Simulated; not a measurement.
With PBEsol in a plane-wave PAW code, TiNi₃ in the hexagonal phase (P6_3/mmc; Ti on 2c, Ti on 2a, Ni on 6g, Ni on 6h) relaxes to a = 5.033 Å, c = 8.212 Å. Ni on 6g has 12 nearest neighbours from 2.50 Å (cuboctahedral); Ni on 6h has 12 nearest neighbours from 2.44 Å (anticuboctahedral). Its formation energy from the elements is -0.51 eV/atom, with no fitted shifts.

Electronic character: metallic (no gap).

The relaxed-ion elastic constants in GPa are C11 = 373, C12 = 149, C13 = 125, C33 = 403, C44 = 93.7. The elastic constants imply a Debye temperature near 538 K.

Measured, for comparison: ΔH_f (eV/atom) -0.44 [room temperature; 298 K; as given in Amanda Wang, Ryan Kingsbury, Matthew McDermott et al., Scientific Reports (2021), doi:10.1038/s41598-021-94550-5] against -0.51. The calculation is for a static lattice.

The first step of the workflow began from a Materials Project structure, measured or hypothetical; the Crystallography Open Database files this formula in space group No. 194, but the cells were not matched. Its standing as an ambient phase is unchecked. Symmetry was held in the PBEsol relaxation; its stability against distortions is not shown here. The run is not spin-polarised. As this level gives no gap, shear constants depend on the k-mesh and smearing (Fermi–Dirac, 0.1 eV here). Axis ratios of metals converge slowly with the k-mesh, so a and c are less sure than the volume. The references are the lowest solids computed at this level, not always the standard phases.

Potentials: the later of the program's two PAW sets.
